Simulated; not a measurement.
# BPH2 (triplet): wave-function methods side by side, cc-pVDZ

How much of the correlation energy of BPH2 (triplet) does each wave-function method recover here?

Computed with an electronic-structure code, Gaussian basis. Level: cc-pVDZ, core rule «outside noble gas», up to 6 orbitals frozen.

To be run: UHF; CCSD(T) on ROHF; CCSD(T) on UHF; BCCD(T) on ROHF; CISD; CCSDT(Q) on ROHF; CCSDT(Q) on UHF; CASSCF and MRCISD+Q, 10 electrons in 10 orbitals; CASSCF and MRCISD+Q(relaxed), 10 electrons in 10 orbitals; CASSCF and NEVPT2, 10 electrons in 10 orbitals.

28 further runs of the same task are left out: 3 for a known fault of the program, 13 that didn't finish, 12 set aside as unsound or not needed.

## 1. What is computed

The geometry is a PBE0/def2-TZVP stationary point (not a proven minimum).

4 atoms, charge 0, spin multiplicity 3.

Atoms are counted from 1 here; the program's logs count them from 0.

Bond lengths: B1–P2 1.888 Å, B1–H3 1.197 Å, B1–H4 1.197 Å. Angles: P2–B1–H3 120.5°, P2–B1–H4 120.5°, H3–B1–H4 119.0°.

In the tables R marks a restricted open-shell determinant and U an unrestricted one; 'valence' is the active space of 10 electrons in 10 orbitals; energies count from the table's Hartree-Fock row.

## 2. UHF

File in.yaml:

```yaml
crystal:
  periodic: [false, false, false]
  atoms:
    - {symbol: B, position_ang: [0.000000, 0.000000, 1.306995]}
    - {symbol: P, position_ang: [0.000000, 0.000000, -0.580784]}
    - {symbol: H, position_ang: [0.000000, 1.031797, 1.914372]}
    - {symbol: H, position_ang: [0.000000, -1.031797, 1.914372]}
basis:
  gaussian: {orbitals: cc-pVDZ}
magnetization: {spin_polarized: true, initial_magnetization: 2}
hamiltonian: {xc: hf}
output: {orbitals: {seedname: orbitals}}
```

Run with:

```bash
> dft run in.yaml --threads 1 --pin off --events-out ev --progress --plain --max-ram 2393MiB
```

The program printed:

```text
Functional definition: HF
  name "HF"
  cite "Fock, Z. Phys. 61, 126 (1930) doi:10.1007/BF01340294"
  parent pbe
  exchange = exact_x
  correlation = 0
409 factors; integrals over basis functions are off by at most 8.1e-4 eV
mean field evaluation 1: about -9972.9471 eV, gradient 8.5e0 eV
mean field evaluation 2: about -9972.9789 eV, gradient 8.6e0 eV
mean field evaluation 4: about -9973.9642 eV, gradient 9.7e-1 eV
mean field evaluation 8: about -9973.9906 eV, gradient 9.2e-4 eV
mean field -9973.99063954 eV, -366.5373953894 hartree, gradient 4.6e-5 eV, S^2 2.017595; 0 other end points of the search recorded, 0 dependent functions left out
reference -9973.99063954 eV, -366.5373953894 hartree; 12, 10 occupied and 30, 32 virtual orbitals, 409 factors
Total energy: -9973.99063954 eV, -366.5373953894 hartree
```

Run time: 2.6 s. Hardware: 1 thread of Intel Xeon at 2.50GHz, shared host.

From the report: ⟨S²⟩ of the determinant 2.018 (pure triplet: 2.00).

## 3. CCSD(T) on ROHF

in.yaml, as its differences from that of step 2:

```diff
@@ -9,4 +9,3 @@
   gaussian: {orbitals: cc-pVDZ}
-magnetization: {spin_polarized: true, initial_magnetization: 2}
-hamiltonian: {xc: hf}
-output: {orbitals: {seedname: orbitals}}
+magnetization: {spin_polarized: false, initial_magnetization: 2}
+correlation: {method: ccsd_t, electrons: outside_noble_gas}
```

Same command.

The program printed:

```text
Functional definition: HF
  name "HF"
  cite "Fock, Z. Phys. 61, 126 (1930) doi:10.1007/BF01340294"
  parent pbe
  exchange = exact_x
  correlation = 0
409 factors; integrals over basis functions are off by at most 8.1e-4 eV
mean field evaluation 1: about -9972.8283 eV, gradient 1.1e1 eV
mean field evaluation 2: about -9972.8586 eV, gradient 1.1e1 eV
mean field evaluation 4: about -9973.8293 eV, gradient 9.9e-1 eV
mean field evaluation 8: about -9973.8404 eV, gradient 7.4e-2 eV
mean field evaluation 16: about -9973.7915 eV, gradient 9.9e-1 eV
mean field evaluation 32: about -9971.8981 eV, gradient 6.6e-2 eV
mean field evaluation 64: about -9970.6911 eV, gradient 5.5e-3 eV
mean field -9973.84054032 eV, -366.5318793447 hartree, gradient 4.4e-6 eV, S^2 2.000000; 2 other end points of the search recorded, 0 dependent functions left out
mean field evaluation 96: about -9973.8133 eV, gradient 3.1e0 eV
determinant -9973.84054032 eV, -366.5318793447 hartree, with singles and doubles -9979.27374939 eV, -366.7315460955 hartree
determinant -9971.89827309 eV, -366.4605023405 hartree, with singles and doubles -9977.67400527 eV, -366.6727565835 hartree
determinant -9970.69114427 eV, -366.4161411746 hartree, with singles and doubles -9976.25579096 eV, -366.6206381689 hartree
6 core orbitals not correlated: weight in the atoms' cores, before any rotation towards them, 1.000 or more for the frozen orbitals, at most 0.000 for the correlated occupied ones
reference -9973.84054032 eV, -366.5318793447 hartree; 6, 4 occupied and 30, 32 virtual orbitals, 409 factors
second order -4.39088954 eV of doubles, -0.08509877 eV of singles
cycle   1  -5.43328695 eV  change   -7.8e-5 eV  update   3.8e-4
cycle   2  -5.43332990 eV  change   -4.3e-5 eV  update   2.3e-4
cycle   3  -5.43331723 eV  change    1.3e-5 eV  update   8.7e-5
cycle   4  -5.43330871 eV  change    8.5e-6 eV  update   4.2e-5
cycle   5  -5.43335024 eV  change   -4.2e-5 eV  update   1.0e-5
cycle   6  -5.43335945 eV  change   -9.2e-6 eV  update   2.7e-6
perturbative correction -0.13703948 eV, -0.0050361081 hartree
Total energy: -9979.41093925 eV, -366.7365877297 hartree
```

It took 10 s on 1 thread of Intel Xeon at 2.50GHz, shared host.

From the report: correlation -5.5704 eV; T1 0.020; largest double amplitude 0.04.

## 4. CCSD(T) on UHF

in.yaml, as its differences from that of step 3:

```diff
@@ -9,3 +9,3 @@
   gaussian: {orbitals: cc-pVDZ}
-magnetization: {spin_polarized: false, initial_magnetization: 2}
+magnetization: {spin_polarized: true, initial_magnetization: 2}
 correlation: {method: ccsd_t, electrons: outside_noble_gas}
```

Launched as before.

The program printed:

```text
Functional definition: HF
  name "HF"
  cite "Fock, Z. Phys. 61, 126 (1930) doi:10.1007/BF01340294"
  parent pbe
  exchange = exact_x
  correlation = 0
409 factors; integrals over basis functions are off by at most 8.1e-4 eV
mean field evaluation 1: about -9972.9471 eV, gradient 8.5e0 eV
mean field evaluation 2: about -9972.9789 eV, gradient 8.6e0 eV
mean field evaluation 4: about -9973.9642 eV, gradient 9.7e-1 eV
mean field evaluation 8: about -9973.9906 eV, gradient 9.2e-4 eV
mean field evaluation 16: about -9973.9256 eV, gradient 9.8e-1 eV
mean field evaluation 32: about -9972.0929 eV, gradient 4.8e-2 eV
mean field evaluation 64: about -9972.0845 eV, gradient 2.6e-1 eV
mean field -9973.99063954 eV, -366.5373953894 hartree, gradient 2.4e-6 eV, S^2 2.017595; 2 other end points of the search recorded, 0 dependent functions left out
determinant -9973.99063954 eV, -366.5373953894 hartree, with singles and doubles -9979.27799482 eV, -366.7317021120 hartree
determinant -9972.09325130 eV, -366.4676676575 hartree, with singles and doubles -9977.68317105 eV, -366.6730934195 hartree
determinant -9970.83811080 eV, -366.4215420951 hartree, with singles and doubles -9976.26049055 eV, -366.6208108755 hartree
6 core orbitals not correlated: weight in the atoms' cores, before any rotation towards them, 1.000 or more for the frozen orbitals, at most 0.000 for the correlated occupied ones
reference -9973.99063954 eV, -366.5373953894 hartree; 6, 4 occupied and 30, 32 virtual orbitals, 409 factors
second order -4.29287887 eV of doubles, -0.00000000 eV of singles
cycle   1  -5.28740226 eV  change   -4.7e-5 eV  update   4.9e-4
cycle   2  -5.28746925 eV  change   -6.7e-5 eV  update   3.1e-4
cycle   3  -5.28744935 eV  change    2.0e-5 eV  update   1.1e-4
cycle   4  -5.28743840 eV  change    1.1e-5 eV  update   5.1e-5
cycle   5  -5.28749285 eV  change   -5.4e-5 eV  update   1.3e-5
cycle   6  -5.28750740 eV  change   -1.5e-5 eV  update   3.2e-6
cycle   7  -5.28750856 eV  change   -1.2e-6 eV  update   1.1e-6
perturbative correction -0.13306459 eV, -0.0048900335 hartree
Total energy: -9979.41121270 eV, -366.7365977787 hartree
```

Wall time 11 s (1 thread of Intel Xeon at 2.50GHz, shared host).

From the report: ⟨S²⟩ of the determinant 2.018 (pure triplet: 2.00); correlation -5.4206 eV; T1 0.019; largest double amplitude 0.04.

## 5. BCCD(T) on ROHF

in.yaml, as its differences from that of step 4:

```diff
@@ -9,3 +9,3 @@
   gaussian: {orbitals: cc-pVDZ}
-magnetization: {spin_polarized: true, initial_magnetization: 2}
-correlation: {method: ccsd_t, electrons: outside_noble_gas}
+magnetization: {spin_polarized: false, initial_magnetization: 2}
+correlation: {method: bccd_t, electrons: outside_noble_gas}
```

Same command.

The program printed:

```text
Functional definition: HF
  name "HF"
  cite "Fock, Z. Phys. 61, 126 (1930) doi:10.1007/BF01340294"
  parent pbe
  exchange = exact_x
  correlation = 0
409 factors; integrals over basis functions are off by at most 8.1e-4 eV
mean field evaluation 1: about -9972.8283 eV, gradient 1.1e1 eV
mean field evaluation 2: about -9972.8586 eV, gradient 1.1e1 eV
mean field evaluation 4: about -9973.8293 eV, gradient 9.9e-1 eV
mean field evaluation 8: about -9973.8404 eV, gradient 7.4e-2 eV
mean field evaluation 16: about -9973.7915 eV, gradient 9.9e-1 eV
mean field evaluation 32: about -9971.8981 eV, gradient 6.6e-2 eV
mean field evaluation 64: about -9970.6911 eV, gradient 5.5e-3 eV
mean field -9973.84054032 eV, -366.5318793447 hartree, gradient 4.4e-6 eV, S^2 2.000000; 2 other end points of the search recorded, 0 dependent functions left out
mean field evaluation 96: about -9973.8133 eV, gradient 3.1e0 eV
determinant -9973.84054032 eV, -366.5318793447 hartree, with singles and doubles -9979.27374939 eV, -366.7315460955 hartree
determinant -9971.89827309 eV, -366.4605023405 hartree, with singles and doubles -9977.67400527 eV, -366.6727565835 hartree
determinant -9970.69114427 eV, -366.4161411746 hartree, with singles and doubles -9976.25579096 eV, -366.6206381689 hartree
6 core orbitals not correlated: weight in the atoms' cores, before any rotation towards them, 1.000 or more for the frozen orbitals, at most 0.000 for the correlated occupied ones
reference -9973.84054032 eV, -366.5318793447 hartree; 6, 4 occupied and 30, 32 virtual orbitals, 409 factors
second order -4.39088954 eV of doubles, -0.08509877 eV of singles
cycle   1  -5.43226367 eV  change    9.5e-4 eV  update   4.7e-3
cycle   2  -5.43081224 eV  change    1.5e-3 eV  update   1.1e-3
cycle   3  -5.43010076 eV  change    7.1e-4 eV  update   6.0e-4
cycle   4  -5.42992724 eV  change    1.7e-4 eV  update   2.4e-4
cycle   5  -5.42996973 eV  change   -4.2e-5 eV  update   1.1e-4
cycle   6  -5.42998623 eV  change   -1.7e-5 eV  update   3.8e-5
cycle   7  -5.42999505 eV  change   -8.8e-6 eV  update   1.1e-5
perturbative correction -0.14102563 eV, -0.0051825961 hartree
Total energy: -9979.41156099 eV, -366.7366105785 hartree
```

Wall time 14 s (1 thread of Intel Xeon at 2.50GHz, shared host).

From the report: correlation -5.5710 eV; largest double amplitude 0.04.

## 6. CISD

in.yaml, as its differences from that of step 5:

```diff
@@ -10,2 +10,2 @@
 magnetization: {spin_polarized: false, initial_magnetization: 2}
-correlation: {method: bccd_t, electrons: outside_noble_gas}
+correlation: {active_space: {ras: {orbitals: [4, 2, 30], electrons: 10, max_holes: 2, max_particles: 2}, fixed_orbitals: true}}
```

Same command.

The program printed:

```text
Functional definition: HF
  name "HF"
  cite "Fock, Z. Phys. 61, 126 (1930) doi:10.1007/BF01340294"
  parent pbe
  exchange = exact_x
  correlation = 0
409 factors; integrals over basis functions are off by at most 8.1e-4 eV
mean field evaluation 1: about -9972.8283 eV, gradient 1.1e1 eV
mean field evaluation 2: about -9972.8586 eV, gradient 1.1e1 eV
mean field evaluation 4: about -9973.8293 eV, gradient 9.9e-1 eV
mean field evaluation 8: about -9973.8404 eV, gradient 7.4e-2 eV
mean field -9973.84054032 eV, -366.5318793447 hartree, gradient 4.4e-6 eV, S^2 2.000000; 0 other end points of the search recorded, 0 dependent functions left out
reference -9973.84054032 eV, -366.5318793447 hartree; 12, 10 occupied and 30, 32 virtual orbitals, 409 factors
state -9978.91251502 eV, -366.7182709773 hartree
Total energy: -9978.91251502 eV, -366.7182709773 hartree
```

Wall time 8 s (1 thread of Intel Xeon at 2.50GHz, shared host).

From the report: 33,270 determinants.

## 7. CCSDT(Q) on ROHF

in.yaml, as its differences from that of step 6:

```diff
@@ -10,2 +10,2 @@
 magnetization: {spin_polarized: false, initial_magnetization: 2}
-correlation: {active_space: {ras: {orbitals: [4, 2, 30], electrons: 10, max_holes: 2, max_particles: 2}, fixed_orbitals: true}}
+correlation: {method: ccsdt_q, electrons: outside_noble_gas}
```

Launched as before.

The program printed:

```text
Functional definition: HF
  name "HF"
  cite "Fock, Z. Phys. 61, 126 (1930) doi:10.1007/BF01340294"
  parent pbe
  exchange = exact_x
  correlation = 0
782 factors; integrals over basis functions are off by at most 1.5e-7 eV
mean field evaluation 1: about -9972.8306 eV, gradient 1.1e1 eV
mean field evaluation 2: about -9972.8586 eV, gradient 1.1e1 eV
mean field evaluation 4: about -9973.8293 eV, gradient 9.9e-1 eV
mean field evaluation 8: about -9973.8404 eV, gradient 7.4e-2 eV
mean field evaluation 16: about -9973.7939 eV, gradient 9.9e-1 eV
mean field evaluation 32: about -9971.8981 eV, gradient 6.6e-2 eV
mean field evaluation 64: about -9970.6911 eV, gradient 2.5e-2 eV
mean field -9973.84055072 eV, -366.5318797271 hartree, gradient 4.2e-6 eV, S^2 2.000000; 2 other end points of the search recorded, 0 dependent functions left out
mean field evaluation 96: about -9973.8133 eV, gradient 3.1e0 eV
determinant -9973.84055072 eV, -366.5318797271 hartree, with singles and doubles -9979.27375229 eV, -366.7315462020 hartree
determinant -9971.89828402 eV, -366.4605027424 hartree, with singles and doubles -9977.67400898 eV, -366.6727567196 hartree
determinant -9970.69115442 eV, -366.4161415476 hartree, with singles and doubles -9976.25579693 eV, -366.6206383882 hartree
6 core orbitals not correlated: weight in the atoms' cores, before any rotation towards them, 1.000 or more for the frozen orbitals, at most 0.000 for the correlated occupied ones
reference -9973.84055072 eV, -366.5318797271 hartree; 6, 4 occupied and 30, 32 virtual orbitals, 782 factors
second order -4.39090545 eV of doubles, -0.08509876 eV of singles
cycle   1  -5.18708493 eV  change   -7.1e-1 eV  update   7.0e-2
cycle   2  -5.54727958 eV  change   -3.6e-1 eV  update   2.8e-2
cycle   3  -5.59467168 eV  change   -4.7e-2 eV  update   1.3e-2
cycle   4  -5.59634325 eV  change   -1.7e-3 eV  update   6.9e-3
cycle   5  -5.59853987 eV  change   -2.2e-3 eV  update   2.9e-3
cycle   6  -5.59749935 eV  change    1.0e-3 eV  update   1.3e-3
cycle   7  -5.59730384 eV  change    2.0e-4 eV  update   5.1e-4
cycle   8  -5.59776671 eV  change   -4.6e-4 eV  update   2.4e-4
cycle   9  -5.59771584 eV  change    5.1e-5 eV  update   1.0e-4
cycle  10  -5.59760305 eV  change    1.1e-4 eV  update   4.8e-5
cycle  11  -5.59763979 eV  change   -3.7e-5 eV  update   2.0e-5
cycle  12  -5.59767045 eV  change   -3.1e-5 eV  update   9.5e-6
cycle  13  -5.59767743 eV  change   -7.0e-6 eV  update   3.8e-6
cycle  14  -5.59767647 eV  change    9.6e-7 eV  update   1.9e-6
cycle  15  -5.59767359 eV  change    2.9e-6 eV  update   8.5e-7
cycle  16  -5.59767340 eV  change    2.0e-7 eV  update   3.6e-7
perturbative correction -0.00677643 eV, -0.0002490293 hartree
Total energy: -9979.44500055 eV, -366.7378394594 hartree
```

Wall time 53 s (1 thread of Intel Xeon at 2.50GHz, shared host); peak memory 0.26 GiB.

From the report: correlation -5.6044 eV; T1 0.021; largest double amplitude 0.04.

## 8. CCSDT(Q) on UHF

in.yaml, as its differences from that of step 7:

```diff
@@ -9,3 +9,3 @@
   gaussian: {orbitals: cc-pVDZ}
-magnetization: {spin_polarized: false, initial_magnetization: 2}
+magnetization: {spin_polarized: true, initial_magnetization: 2}
 correlation: {method: ccsdt_q, electrons: outside_noble_gas}
```

Same command.

The program printed:

```text
Functional definition: HF
  name "HF"
  cite "Fock, Z. Phys. 61, 126 (1930) doi:10.1007/BF01340294"
  parent pbe
  exchange = exact_x
  correlation = 0
782 factors; integrals over basis functions are off by at most 1.5e-7 eV
mean field evaluation 1: about -9972.9494 eV, gradient 8.5e0 eV
mean field evaluation 2: about -9972.9789 eV, gradient 8.6e0 eV
mean field evaluation 4: about -9973.9643 eV, gradient 9.7e-1 eV
mean field evaluation 8: about -9973.9906 eV, gradient 9.2e-4 eV
mean field evaluation 16: about -9973.9279 eV, gradient 9.8e-1 eV
mean field evaluation 32: about -9972.0930 eV, gradient 4.8e-2 eV
mean field evaluation 64: about -9972.0845 eV, gradient 2.6e-1 eV
mean field evaluation 96: about -9970.8378 eV, gradient 6.8e-2 eV
mean field -9973.99065012 eV, -366.5373957781 hartree, gradient 2.1e-6 eV, S^2 2.017595; 2 other end points of the search recorded, 0 dependent functions left out
determinant -9973.99065012 eV, -366.5373957781 hartree, with singles and doubles -9979.27799761 eV, -366.7317022146 hartree
determinant -9972.09326381 eV, -366.4676681175 hartree, with singles and doubles -9977.68317590 eV, -366.6730935978 hartree
determinant -9970.83812135 eV, -366.4215424829 hartree, with singles and doubles -9976.26049603 eV, -366.6208110770 hartree
6 core orbitals not correlated: weight in the atoms' cores, before any rotation towards them, 1.000 or more for the frozen orbitals, at most 0.000 for the correlated occupied ones
reference -9973.99065012 eV, -366.5373957781 hartree; 6, 4 occupied and 30, 32 virtual orbitals, 782 factors
second order -4.29289407 eV of doubles, -0.00000000 eV of singles
cycle   1  -5.01081093 eV  change   -7.2e-1 eV  update   7.2e-2
cycle   2  -5.39466363 eV  change   -3.8e-1 eV  update   3.1e-2
cycle   3  -5.44556574 eV  change   -5.1e-2 eV  update   1.4e-2
cycle   4  -5.44634612 eV  change   -7.8e-4 eV  update   7.3e-3
cycle   5  -5.44830896 eV  change   -2.0e-3 eV  update   3.0e-3
cycle   6  -5.44763849 eV  change    6.7e-4 eV  update   1.4e-3
cycle   7  -5.44763696 eV  change    1.5e-6 eV  update   5.6e-4
cycle   8  -5.44816088 eV  change   -5.2e-4 eV  update   2.7e-4
cycle   9  -5.44809583 eV  change    6.5e-5 eV  update   1.1e-4
cycle  10  -5.44797872 eV  change    1.2e-4 eV  update   5.0e-5
cycle  11  -5.44801011 eV  change   -3.1e-5 eV  update   2.2e-5
cycle  12  -5.44804072 eV  change   -3.1e-5 eV  update   1.1e-5
cycle  13  -5.44804967 eV  change   -9.0e-6 eV  update   4.3e-6
cycle  14  -5.44804862 eV  change    1.1e-6 eV  update   2.0e-6
cycle  15  -5.44804538 eV  change    3.2e-6 eV  update   9.5e-7
cycle  16  -5.44804507 eV  change    3.1e-7 eV  update   4.1e-7
perturbative correction -0.00681478 eV, -0.0002504385 hartree
Total energy: -9979.44550997 eV, -366.7378581802 hartree
```

Wall time 52 s (1 thread of Intel Xeon at 2.50GHz, shared host).

From the report: ⟨S²⟩ of the determinant 2.018 (pure triplet: 2.00); correlation -5.4549 eV; T1 0.020; largest double amplitude 0.04.

## 9. CASSCF and MRCISD+Q, 10 electrons in 10 orbitals

in.yaml, as its differences from that of step 8:

```diff
@@ -9,3 +9,3 @@
   gaussian: {orbitals: cc-pVDZ}
-magnetization: {spin_polarized: true, initial_magnetization: 2}
-correlation: {method: ccsdt_q, electrons: outside_noble_gas}
+magnetization: {spin_polarized: false, initial_magnetization: 2}
+correlation: {method: fic_mrcisd_q, electrons: outside_noble_gas, active_space: {window: {electrons: 10, orbitals: 10}, shells: [{species: B, l: s, shell: 2}, {species: B, l: p, shell: 2}, {species: H, l: s, shell: 1}, {species: P, l: s, shell: 3}, {species: P, l: p, shell: 3}]}}
```

Same command.

The program printed:

```text
Functional definition: HF
  name "HF"
  cite "Fock, Z. Phys. 61, 126 (1930) doi:10.1007/BF01340294"
  parent pbe
  exchange = exact_x
  correlation = 0
782 factors; integrals over basis functions are off by at most 1.5e-7 eV
mean field evaluation 1: about -9972.8306 eV, gradient 1.1e1 eV
mean field evaluation 2: about -9972.8586 eV, gradient 1.1e1 eV
mean field evaluation 4: about -9973.8293 eV, gradient 9.9e-1 eV
mean field evaluation 8: about -9973.8404 eV, gradient 7.4e-2 eV
mean field -9973.84055072 eV, -366.5318797271 hartree, gradient 4.2e-6 eV, S^2 2.000000; 0 other end points of the search recorded, 0 dependent functions left out
reference -9973.84055072 eV, -366.5318797271 hartree; 12, 10 occupied and 30, 32 virtual orbitals, 782 factors
state -9975.64034334 eV, -366.5980208860 hartree
contracted CI cycle   1: correlation 0.00000000 eV, 0.0000000000 hartree, residual 1.42e1 eV
contracted CI cycle   2: correlation -3.38574722 eV, -0.1244239153 hartree, residual 2.93e0 eV
contracted CI cycle   3: correlation -3.52779201 eV, -0.1296439652 hartree, residual 6.35e-1 eV
contracted CI cycle   4: correlation -3.53469788 eV, -0.1298977511 hartree, residual 1.62e-1 eV
contracted CI cycle   5: correlation -3.53512512 eV, -0.1299134520 hartree, residual 3.95e-2 eV
contracted CI cycle   6: correlation -3.53514959 eV, -0.1299143514 hartree, residual 1.00e-2 eV
contracted CI cycle   7: correlation -3.53515119 eV, -0.1299144100 hartree, residual 2.62e-3 eV
contracted CI cycle   8: correlation -3.53515130 eV, -0.1299144142 hartree, residual 7.25e-4 eV
state -9975.64034334 eV, -366.5980208860 hartree; corrected -9979.42428229 eV, -366.7370780773 hartree
Total energy: -9979.42428229 eV, -366.7370780773 hartree
Checks for a lower state left out: starts, orbital_swaps
```

Run time: 32 s. Hardware: 1 thread of Intel Xeon at 2.50GHz, shared host; peak memory 0.56 GiB.

From the report: 15,680 determinants; active occupations 1.99, 1.98, 1.98, 1.96, 1.00, 1.00, 0.03, 0.02, 0.02, 0.02.

(Part 1 of 2 ends here.)
